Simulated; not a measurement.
# Al₂H₄O: a spread of methods and bases

Aim: run Al₂H₄O under a spread of inputs, and see what each costs and gives.

Program: an electronic-structure code, Gaussian basis. Level of theory: the settings change from run to run. These are calculated values, not measurements.

## (1) The geometry

An earlier PBE0-D4 in a triple-zeta def2 set relaxation fixed the geometry.

SMILES `[OH][AlH][AlH2]`, 7 atoms, charge 0, spin multiplicity 1.

Atoms are counted from 1 here; the program's logs count them from 0.

Bond lengths: O1–Al2 1.706 Å, O1–H4 0.957 Å, Al2–Al3 2.587 Å, Al2–H5 1.598 Å, Al3–H6 1.595 Å, Al3–H7 1.595 Å. Angles: Al2–O1–H4 123.0°, O1–Al2–Al3 113.9°, O1–Al2–H5 117.2°, Al3–Al2–H5 128.9°, Al2–Al3–H6 121.9°, Al2–Al3–H7 121.9°, H6–Al3–H7 116.2°.

## (2) r2SCANh/def2-mTZVP

Options: a grid of angular degree 23.

Contents of in.yaml:

```yaml
crystal:
  periodic: [false, false, false]
  atoms:
    - {symbol: O, position_ang: [-1.761142, -0.901764, -0.372930]}
    - {symbol: Al, position_ang: [-0.424051, 0.060226, -0.815782]}
    - {symbol: Al, position_ang: [1.332174, 0.339367, 1.062632]}
    - {symbol: H, position_ang: [-2.486374, -1.090704, -0.967632]}
    - {symbol: H, position_ang: [-0.413066, 0.659674, -2.297365]}
    - {symbol: H, position_ang: [2.554984, -0.670254, 1.230417]}
    - {symbol: H, position_ang: [1.258574, 1.535355, 2.114761]}
basis:
  gaussian: {orbitals: def2-mTZVP, final_grid: {core_spheres: 8, valence_spheres: 7, degree: 23}}
hamiltonian: {xc: {name: r2SCANh}}
output: {forces: true}
```

Launch:

```console
$ dft run in.yaml --threads 2 --pin off --events-out ev --progress --plain --max-ram 4352MiB
```

What it wrote (excerpt; [...] marks lines left out):

```text
Functional definition: r2SCANh
  name "r2SCANh"
  cite "Bursch, Neugebauer, Ehlert & Grimme, J. Chem. Phys. 156, 134105 (2022) doi:10.1063/5.0086040"
  cite "Furness, Kaplan, Ning, Perdew & Sun, J. Phys. Chem. Lett. 11, 8208 (2020) doi:10.1021/acs.jpclett.0c02405"
  cite "Furness, Kaplan, Ning, Perdew & Sun, J. Phys. Chem. Lett. 11, 9248 (2020) doi:10.1021/acs.jpclett.0c03077"
  parent r2scan
[...]
742 factors; integrals over basis functions are off by at most 9.9e-4 eV
[...]
mean field -15304.60414698 eV, -562.4338285683 hartree, gradient 4.6e-5 eV, S^2 0.000000; 0 other end points of the search recorded, 0 dependent functions left out
[...]
reference -15304.60416232 eV, -562.4338291321 hartree; 19, 19 occupied and 61, 61 virtual orbitals, 742 factors
Total energy: -15304.60416232 eV, -562.4338291321 hartree
Atom 0 at    -1.761142    -0.901764    -0.372930 Å, force     0.060367    -0.031644     0.165565 eV/Å
Atom 1 at    -0.424051     0.060226    -0.815782 Å, force     0.095478     0.052020     0.011184 eV/Å
Atom 2 at     1.332174     0.339367     1.062632 Å, force    -0.047311    -0.006676    -0.051902 eV/Å
Atom 3 at    -2.486374    -1.090704    -0.967632 Å, force    -0.134419    -0.025223    -0.132899 eV/Å
Atom 4 at    -0.413066     0.659674    -2.297365 Å, force     0.008832     0.006184    -0.003134 eV/Å
Atom 5 at     2.554984    -0.670254     1.230417 Å, force     0.007163     0.004955     0.006547 eV/Å
Atom 6 at     1.258574     1.535355     2.114761 Å, force     0.009890     0.000384     0.004638 eV/Å
Dipole moment:    -0.115807     0.018536    -0.217288 e Å
```

Run time: 1.4 s. Hardware: 2 threads of Arm Neoverse V2, shared host.

Largest force 0.191 eV/Å, dipole 1.19 D.

## (3) PBEsol/x2c-TZVPPall

Options: multiplicity 3, high accuracy.

in.yaml: that of step 2 with these lines changed.

```diff
@@ -11,4 +11,5 @@
 basis:
-  gaussian: {orbitals: def2-mTZVP, final_grid: {core_spheres: 8, valence_spheres: 7, degree: 23}}
-hamiltonian: {xc: {name: r2SCANh}}
-output: {forces: true}
+  gaussian: {orbitals: x2c-TZVPPall}
+magnetization: {spin_polarized: true, initial_magnetization: 2}
+hamiltonian: {xc: {name: PBEsol}}
+accuracy: high
```

Launched as before.

What it wrote:

```text
Functional definition: PBEsol
  name "PBEsol"
  cite "Perdew et al., Phys. Rev. Lett. 100, 136406 (2008) doi:10.1103/PhysRevLett.100.136406"
  cite "Perdew, Burke & Ernzerhof, Phys. Rev. Lett. 77, 3865 (1996) doi:10.1103/PhysRevLett.77.3865"
  parent pbesol
  exchange = pbesol_x
  correlation = pbesol_c
2850 factors; integrals over basis functions are off by at most 1.6e-8 eV
mean field evaluation 1: about -15278.6102 eV, gradient 4.8e1 eV
mean field evaluation 2: about -15174.1644 eV, gradient 1.3e2 eV
mean field evaluation 4: about -15285.5343 eV, gradient 1.1e1 eV
mean field evaluation 8: about -15286.7842 eV, gradient 3.7e-1 eV
mean field evaluation 16: about -15286.7850 eV, gradient 8.9e-4 eV
mean field evaluation 32: about -15283.7448 eV, gradient 1.1e1 eV
mean field -15286.78497344 eV, -561.7789860190 hartree, gradient 1.1e-8 eV, S^2 2.004639; 5 other end points of the search recorded, 0 dependent functions left out
reference -15286.78497822 eV, -561.7789861947 hartree; 20, 18 occupied and 151, 153 virtual orbitals, 2850 factors
Total energy: -15286.78497822 eV, -561.7789861947 hartree
Relativity: scalar
```

Run time: 17 s. Hardware: 2 threads of Arm Neoverse V2, shared host; peak memory 0.69 GiB.

⟨S²⟩ 2.005.

## (4) revPBE/aug-pcseg-2

This run has multiplicity 3, atoms shaken by 0.08 Å, a grid of angular degree 11.

Contents of in.yaml:

```yaml
crystal:
  periodic: [false, false, false]
  atoms:
    - {symbol: O, position_ang: [-1.870249, -0.874700, -0.456267]}
    - {symbol: Al, position_ang: [-0.221114, -0.077441, -0.839675]}
    - {symbol: Al, position_ang: [1.261940, 0.385551, 1.145874]}
    - {symbol: H, position_ang: [-2.484224, -1.212193, -1.010501]}
    - {symbol: H, position_ang: [-0.369435, 0.575480, -2.222855]}
    - {symbol: H, position_ang: [2.526757, -0.653647, 1.366564]}
    - {symbol: H, position_ang: [1.202359, 1.591521, 2.167348]}
basis:
  gaussian: {orbitals: aug-pcseg-2, final_grid: {core_spheres: 5, valence_spheres: 4, degree: 11}}
magnetization: {spin_polarized: true, initial_magnetization: 2}
hamiltonian: {xc: {name: revPBE}}
```

Launched as before.

What it wrote (excerpt; [...] marks lines left out):

```text
Functional definition: revPBE
  name "revPBE"
  cite "Zhang & Yang, Phys. Rev. Lett. 80, 890 (1998) doi:10.1103/PhysRevLett.80.890"
  cite "Perdew, Burke & Ernzerhof, Phys. Rev. Lett. 77, 3865 (1996) doi:10.1103/PhysRevLett.77.3865"
[...]
1067 factors; their error is unknown
[...]
mean field -15301.40738457 eV, -562.3163497164 hartree, gradient 1.1e-5 eV, S^2 2.005852; 6 other end points of the search recorded, 0 dependent functions left out
reference -15301.40750151 eV, -562.3163540141 hartree; 20, 18 occupied and 218, 220 virtual orbitals, 1067 factors
Total energy: -15301.40750151 eV, -562.3163540141 hartree
```

Wall time 14 s (2 threads of Arm Neoverse V2, shared host); peak memory 0.69 GiB.

⟨S²⟩ 2.006.

## (5) wPBEh/def2-SVPD

Set apart from the defaults: multiplicity 3, high accuracy.

Contents of in.yaml:

```yaml
crystal:
  periodic: [false, false, false]
  atoms:
    - {symbol: O, position_ang: [-1.761142, -0.901764, -0.372930]}
    - {symbol: Al, position_ang: [-0.424051, 0.060226, -0.815782]}
    - {symbol: Al, position_ang: [1.332174, 0.339367, 1.062632]}
    - {symbol: H, position_ang: [-2.486374, -1.090704, -0.967632]}
    - {symbol: H, position_ang: [-0.413066, 0.659674, -2.297365]}
    - {symbol: H, position_ang: [2.554984, -0.670254, 1.230417]}
    - {symbol: H, position_ang: [1.258574, 1.535355, 2.114761]}
basis:
  gaussian: {orbitals: def2-SVPD}
magnetization: {spin_polarized: true, initial_magnetization: 2}
hamiltonian: {xc: {name: wPBEh}}
accuracy: high
output: {forces: true}
```

The command is unchanged.

What it wrote (excerpt; [...] marks lines left out):

```text
Functional definition: wPBEh
  name "wPBEh"
  cite "Heyd, Scuseria & Ernzerhof, J. Chem. Phys. 118, 8207 (2003) doi:10.1063/1.1564060"
  cite "Krukau, Vydrov, Izmaylov & Scuseria, J. Chem. Phys. 125, 224106 (2006) doi:10.1063/1.2404663"
  cite "Heyd & Scuseria, J. Chem. Phys. 120, 7274 (2004) doi:10.1063/1.1668634"
  cite "Ernzerhof & Perdew, J. Chem. Phys. 109, 3313 (1998) doi:10.1063/1.476928"
  cite "Perdew, Burke & Ernzerhof, Phys. Rev. Lett. 77, 3865 (1996) doi:10.1103/PhysRevLett.77.3865"
  parent pbe
[...]
1979 factors; integrals over basis functions are off by at most 3.2e-9 eV
162 factors; integrals over basis functions are off by at most 8.7e-10 eV
[...]
mean field -15290.53932451 eV, -561.9169558761 hartree, gradient 6.4e-8 eV, S^2 2.004955; 3 other end points of the search recorded, 0 dependent functions left out
[...]
reference -15290.53932999 eV, -561.9169560772 hartree; 20, 18 occupied and 83, 85 virtual orbitals, 1979 factors
Total energy: -15290.53932999 eV, -561.9169560772 hartree
Atom 0 at    -1.761142    -0.901764    -0.372930 Å, force     0.117957     0.032720     0.091959 eV/Å
Atom 1 at    -0.424051     0.060226    -0.815782 Å, force    -0.248313    -0.052786    -0.231949 eV/Å
Atom 2 at     1.332174     0.339367     1.062632 Å, force     0.917208     0.164786     0.933925 eV/Å
Atom 3 at    -2.486374    -1.090704    -0.967632 Å, force    -0.245522    -0.103682    -0.099776 eV/Å
Atom 4 at    -0.413066     0.659674    -2.297365 Å, force     0.173300     0.044225     0.141173 eV/Å
Atom 5 at     2.554984    -0.670254     1.230417 Å, force    -0.199031    -0.310600    -0.525744 eV/Å
Atom 6 at     1.258574     1.535355     2.114761 Å, force    -0.515598     0.225337    -0.309587 eV/Å
Dipole moment:    -0.435904    -0.014860    -0.603347 e Å
```

Run time: 17 s. Hardware: 2 threads of Arm Neoverse V2, shared host; peak memory 0.52 GiB.

Largest force 1.319 eV/Å, dipole 3.58 D, ⟨S²⟩ 2.005.

## (6) PBE-QIDH/def2-TZVP

This run has charge +1, multiplicity 2, finite nuclei.

in.yaml: that of step 5 with these lines changed.

```diff
@@ -11,6 +11,6 @@
 basis:
-  gaussian: {orbitals: def2-SVPD}
-magnetization: {spin_polarized: true, initial_magnetization: 2}
-hamiltonian: {xc: {name: wPBEh}}
-accuracy: high
+  gaussian: {orbitals: def2-TZVP, nuclear_model: gaussian}
+total_charge: 1
+magnetization: {spin_polarized: true, initial_magnetization: 1}
+hamiltonian: {xc: {name: PBE-QIDH}}
 output: {forces: true}
```

Launched as before.

What it wrote (excerpt; [...] marks lines left out):

```text
Functional definition: PBE-QIDH
  name "PBE-QIDH"
  cite "Brémond, Sancho-García, Pérez-Jiménez & Adamo, J. Chem. Phys. 141, 031101 (2014) doi:10.1063/1.4890314"
  cite "Perdew, Burke & Ernzerhof, Phys. Rev. Lett. 77, 3865 (1996) doi:10.1103/PhysRevLett.77.3865"
[...]
863 factors; integrals over basis functions are off by at most 1.3e-3 eV
[...]
mean field -15281.27325914 eV, -561.5764342543 hartree, gradient 6.2e-6 eV, S^2 0.771674; 2 other end points of the search recorded, 0 dependent functions left out
11 core orbitals not correlated: weight in the atoms' cores, before any rotation towards them, 1.000 or more for the frozen orbitals, at most 0.000 for the correlated occupied ones
reference -15281.27327430 eV, -561.5764348116 hartree; 8, 7 occupied and 110, 111 virtual orbitals, 863 factors
second order -11.21825329 eV of doubles, -0.00000000 eV of singles
[...]
Total energy: -15285.01269207 eV, -561.7138558797 hartree
Atom 0 at    -1.761142    -0.901764    -0.372930 Å, force     1.547568     0.899467     0.021408 eV/Å
Atom 1 at    -0.424051     0.060226    -0.815782 Å, force    -2.888145    -1.146546    -1.370331 eV/Å
Atom 2 at     1.332174     0.339367     1.062632 Å, force     1.953087     0.302001     2.110192 eV/Å
Atom 3 at    -2.486374    -1.090704    -0.967632 Å, force    -0.107697    -0.097083     0.084779 eV/Å
Atom 4 at    -0.413066     0.659674    -2.297365 Å, force     0.594352     0.214997     0.334448 eV/Å
Atom 5 at     2.554984    -0.670254     1.230417 Å, force    -0.511178    -0.151765    -0.616410 eV/Å
Atom 6 at     1.258574     1.535355     2.114761 Å, force    -0.587988    -0.021070    -0.564086 eV/Å
Dipole moment:     0.391851     0.306078    -0.191134 e Å
```

Wall time 14 s (2 threads of Arm Neoverse V2, shared host); peak memory 0.42 GiB.

Largest force 3.396 eV/Å, ⟨S²⟩ 0.772.

## (7) rPW86-PBE/6-31G

Set apart from the defaults: high accuracy.

in.yaml: that of step 6 with these lines changed.

```diff
@@ -11,6 +11,5 @@
 basis:
-  gaussian: {orbitals: def2-TZVP, nuclear_model: gaussian}
-total_charge: 1
-magnetization: {spin_polarized: true, initial_magnetization: 1}
-hamiltonian: {xc: {name: PBE-QIDH}}
+  gaussian: {orbitals: 6-31G}
+hamiltonian: {xc: {name: rPW86-PBE}}
+accuracy: high
 output: {forces: true}
```

The command is unchanged.

What it wrote (excerpt; [...] marks lines left out):

```text
Functional definition: rPW86-PBE
  name "rPW86-PBE"
  cite "Murray, Lee & Langreth, J. Chem. Theory Comput. 5, 2754 (2009) doi:10.1021/ct900365q"
  cite "Perdew, Burke & Ernzerhof, Phys. Rev. Lett. 77, 3865 (1996) doi:10.1103/PhysRevLett.77.3865"
  parent pbe
[...]
980 factors; integrals over basis functions are off by at most 3.3e-9 eV
[...]
mean field -15322.80819030 eV, -563.1028148212 hartree, gradient 5.4e-8 eV, S^2 0.000000; 0 other end points of the search recorded, 0 dependent functions left out
[...]
reference -15322.80820605 eV, -563.1028153998 hartree; 19, 19 occupied and 24, 24 virtual orbitals, 980 factors
Total energy: -15322.80820605 eV, -563.1028153998 hartree
Atom 0 at    -1.761142    -0.901764    -0.372930 Å, force    -0.497772    -0.568994     0.690886 eV/Å
Atom 1 at    -0.424051     0.060226    -0.815782 Å, force     1.585667     0.874172     0.143237 eV/Å
Atom 2 at     1.332174     0.339367     1.062632 Å, force    -0.275477    -0.041622    -0.299143 eV/Å
Atom 3 at    -2.486374    -1.090704    -0.967632 Å, force    -1.069072    -0.446735    -0.452513 eV/Å
Atom 4 at    -0.413066     0.659674    -2.297365 Å, force    -0.020765     0.134798    -0.367972 eV/Å
Atom 5 at     2.554984    -0.670254     1.230417 Å, force     0.276911    -0.210964     0.048491 eV/Å
Atom 6 at     1.258574     1.535355     2.114761 Å, force     0.000507     0.259344     0.237013 eV/Å
Dipole moment:    -0.135802     0.033382    -0.284042 e Å
```

Wall time 5.5 s (2 threads of Arm Neoverse V2, shared host).

Largest force 1.816 eV/Å, dipole 1.52 D.

## (8) LC-wPBE/def2-mTZVP

in.yaml: that of step 7 with these lines changed.

```diff
@@ -11,5 +11,4 @@
 basis:
-  gaussian: {orbitals: 6-31G}
-hamiltonian: {xc: {name: rPW86-PBE}}
-accuracy: high
+  gaussian: {orbitals: def2-mTZVP}
+hamiltonian: {xc: {name: LC-wPBE}}
 output: {forces: true}
```

Launched as before.

What it wrote (excerpt; [...] marks lines left out):

```text
Functional definition: LC-wPBE
  name "LC-wPBE"
  cite "Vydrov & Scuseria, J. Chem. Phys. 125, 234109 (2006) doi:10.1063/1.2409292"
  cite "Heyd & Scuseria, J. Chem. Phys. 120, 7274 (2004) doi:10.1063/1.1668634"
  cite "Ernzerhof & Perdew, J. Chem. Phys. 109, 3313 (1998) doi:10.1063/1.476928"
  cite "Perdew, Burke & Ernzerhof, Phys. Rev. Lett. 77, 3865 (1996) doi:10.1103/PhysRevLett.77.3865"
  parent pbe
[...]
790 factors; their error is unknown
313 factors; integrals over basis functions are off by at most 2.4e-5 eV
[...]
mean field -15301.63131412 eV, -562.3245789756 hartree, gradient 1.0e-5 eV, S^2 0.000000; 0 other end points of the search recorded, 0 dependent functions left out
[...]
reference -15301.63131412 eV, -562.3245789758 hartree; 19, 19 occupied and 61, 61 virtual orbitals, 790 factors
Total energy: -15301.63131412 eV, -562.3245789758 hartree
Atom 0 at    -1.761142    -0.901764    -0.372930 Å, force     0.020203    -0.031231     0.105428 eV/Å
Atom 1 at    -0.424051     0.060226    -0.815782 Å, force     0.230430     0.107024     0.071771 eV/Å
Atom 2 at     1.332174     0.339367     1.062632 Å, force    -0.058187     0.004494    -0.095760 eV/Å
Atom 3 at    -2.486374    -1.090704    -0.967632 Å, force    -0.136711    -0.038946    -0.101807 eV/Å
Atom 4 at    -0.413066     0.659674    -2.297365 Å, force     0.005283    -0.029535     0.080860 eV/Å
Atom 5 at     2.554984    -0.670254     1.230417 Å, force    -0.060863     0.045727    -0.009515 eV/Å
Atom 6 at     1.258574     1.535355     2.114761 Å, force    -0.000157    -0.057533    -0.050976 eV/Å
Dipole moment:    -0.111176     0.028625    -0.235735 e Å
```

It took 1.3 s on 2 threads of Arm Neoverse V2, shared host.

Largest force 0.264 eV/Å, dipole 1.26 D.

## (9) wB97M-V/cc-pVTZ

Options: charge +1, multiplicity 2, the search for lower states set to off.

in.yaml: that of step 8 with these lines changed.

```diff
@@ -11,4 +11,7 @@
 basis:
-  gaussian: {orbitals: def2-mTZVP}
-hamiltonian: {xc: {name: LC-wPBE}}
+  gaussian: {orbitals: cc-pVTZ}
+total_charge: 1
+magnetization: {spin_polarized: true, initial_magnetization: 1}
+hamiltonian: {xc: {name: wB97M-V}}
+scf: {lower_state_search: off}
 output: {forces: true}
```

Same command.

What it wrote (excerpt; [...] marks lines left out):

```text
Functional definition: wB97M-V
  name "wB97M-V"
  cite "Mardirossian & Head-Gordon, J. Chem. Phys. 144, 214110 (2016) doi:10.1063/1.4952647"
  cite "Becke, J. Chem. Phys. 107, 8554 (1997) doi:10.1063/1.475007"
  cite "Vydrov & Van Voorhis, J. Chem. Phys. 133, 244103 (2010) doi:10.1063/1.3521275"
  # Of w^i u^j: cxij and so on, Table III.
[...]
  gx(w, u) = 1 - cx + cx01*u + cx10*w
  gss(w, u) = css00 + css04*u^4 + css10*w + css20*w^2 + css43*w^4*u^3
  gos(w, u) = cos00 + cos10*w + (cos20 + cos21*u)*w^2 + (cos60 + cos61*u)*w^6
[...]
      + integral(e_c_pw_mod_opposite_spin*gos(b97_w_opposite, b97_u_opposite)) + vv10(b, c)
[...]
953 factors; their error is unknown
237 factors; integrals over basis functions are off by at most 1.4e-5 eV
[...]
mean field -15296.97234075 eV, -562.1533648624 hartree, gradient 8.4e-6 eV, S^2 0.758101; 0 other end points of the search recorded, 0 dependent functions left out
[...]
reference -15296.97240278 eV, -562.1533671419 hartree; 19, 18 occupied and 135, 136 virtual orbitals, 953 factors
Total energy: -15296.97240278 eV, -562.1533671419 hartree
Atom 0 at    -1.761142    -0.901764    -0.372930 Å, force     1.328215     0.730405     0.123211 eV/Å
Atom 1 at    -0.424051     0.060226    -0.815782 Å, force    -2.241039    -0.884532    -1.075953 eV/Å
Atom 2 at     1.332174     0.339367     1.062632 Å, force     1.710416     0.272005     1.828793 eV/Å
Atom 3 at    -2.486374    -1.090704    -0.967632 Å, force    -0.307414    -0.178236    -0.006373 eV/Å
Atom 4 at    -0.413066     0.659674    -2.297365 Å, force     0.521418     0.224114     0.204822 eV/Å
Atom 5 at     2.554984    -0.670254     1.230417 Å, force    -0.460796    -0.158431    -0.567905 eV/Å
Atom 6 at     1.258574     1.535355     2.114761 Å, force    -0.550801    -0.005327    -0.506594 eV/Å
Dipole moment:     0.381350     0.305579    -0.205200 e Å
Checks for a lower state left out: stability, starts, cluster_reference, orbital_swaps, neighbouring_geometries, increment
```

Wall time 12 s (2 threads of Arm Neoverse V2, shared host); peak memory 0.37 GiB.

Largest force 2.639 eV/Å, ⟨S²⟩ 0.758.

## (10) wB97X-V/pcseg-2

This run has a grid of angular degree 23, high accuracy.

in.yaml: that of step 9 with these lines changed.

```diff
@@ -11,7 +11,5 @@
 basis:
-  gaussian: {orbitals: cc-pVTZ}
-total_charge: 1
-magnetization: {spin_polarized: true, initial_magnetization: 1}
-hamiltonian: {xc: {name: wB97M-V}}
-scf: {lower_state_search: off}
+  gaussian: {orbitals: pcseg-2, final_grid: {core_spheres: 8, valence_spheres: 7, degree: 23}}
+hamiltonian: {xc: {name: wB97X-V}}
+accuracy: high
 output: {forces: true}
```

Launched as before.

What it wrote (excerpt; [...] marks lines left out):

```text
Functional definition: wB97X-V
  name "wB97X-V"
  cite "Mardirossian & Head-Gordon, Phys. Chem. Chem. Phys. 16, 9904 (2014) doi:10.1039/C3CP54374A"
  cite "Becke, J. Chem. Phys. 107, 8554 (1997) doi:10.1063/1.475007"
  cite "Vydrov & Van Voorhis, J. Chem. Phys. 133, 244103 (2010) doi:10.1063/1.3521275"
[...]
      + integral(e_c_pw_opposite_spin*poly(b97_u_opposite, cos0, cos1)) + vv10(b, c)
2698 factors; integrals over basis functions are off by at most 1.4e-8 eV
448 factors; integrals over basis functions are off by at most 1.6e-9 eV
[...]
mean field -15305.24239071 eV, -562.4572835927 hartree, gradient 5.0e-8 eV, S^2 0.000000; 0 other end points of the search recorded, 0 dependent functions left out
[...]
reference -15305.24239043 eV, -562.4572835823 hartree; 19, 19 occupied and 135, 135 virtual orbitals, 2698 factors
Total energy: -15305.24239043 eV, -562.4572835823 hartree
Atom 0 at    -1.761142    -0.901764    -0.372930 Å, force    -0.065599     0.001107    -0.102073 eV/Å
Atom 1 at    -0.424051     0.060226    -0.815782 Å, force     0.076214     0.055022    -0.024277 eV/Å
Atom 2 at     1.332174     0.339367     1.062632 Å, force     0.066341     0.020631     0.046522 eV/Å
Atom 3 at    -2.486374    -1.090704    -0.967632 Å, force    -0.001307    -0.026419     0.066209 eV/Å
Atom 4 at    -0.413066     0.659674    -2.297365 Å, force    -0.008211    -0.035003     0.074703 eV/Å
Atom 5 at     2.554984    -0.670254     1.230417 Å, force    -0.066566     0.048213    -0.008105 eV/Å
Atom 6 at     1.258574     1.535355     2.114761 Å, force    -0.000871    -0.063551    -0.052979 eV/Å
Dipole moment:    -0.105378     0.035525    -0.244531 e Å
```

Run time: 30 s. Hardware: 2 threads of Arm Neoverse V2, shared host; peak memory 0.64 GiB.

Largest force 0.121 eV/Å, dipole 1.29 D.

## (11) The runs in one table

```tsv
level	charge	multiplicity	geometry	functions	energy (eV)	time
r2SCANh/def2-mTZVP	0	1	relaxed	80	-15304.604	1.4 s
PBEsol/x2c-TZVPPall	0	3	relaxed	171	-15286.785	17 s
revPBE/aug-pcseg-2	0	3	shaken	238	-15301.408	14 s
wPBEh/def2-SVPD	0	3	relaxed	103	-15290.539	17 s
PBE-QIDH/def2-TZVP	1	2	relaxed	129	-15285.013	14 s
rPW86-PBE/6-31G	0	1	relaxed	43	-15322.808	5.5 s
LC-wPBE/def2-mTZVP	0	1	relaxed	80	-15301.631	1.3 s
wB97M-V/cc-pVTZ	1	2	relaxed	154	-15296.972	12 s
wB97X-V/pcseg-2	0	1	relaxed	154	-15305.242	30 s
```

## (12) Results

```
                                         quantity                      value
                                             runs                          9
                                         quickest  LC-wPBE/def2-mTZVP, 1.3 s
                                          slowest      wB97X-V/pcseg-2, 30 s
spread of total energies, same state and geometry                    21.2 eV
                  dipole, same state and geometry             1.19 to 1.52 D
```

What this shows: wB97X-V/pcseg-2 took 23 times as long as LC-wPBE/def2-mTZVP. The jobs differ in tasks and options as well as level. The totals spread over 21 eV; they can't be compared across methods or bases. At the PBE0-D4/def2-TZVP geometry and in the same state, runs without warnings or point charges leave forces up to 1.82 eV/Å (rPW86-PBE/6-31G). At that geometry and state the dipole changes by 28 % between the lowest and highest value.
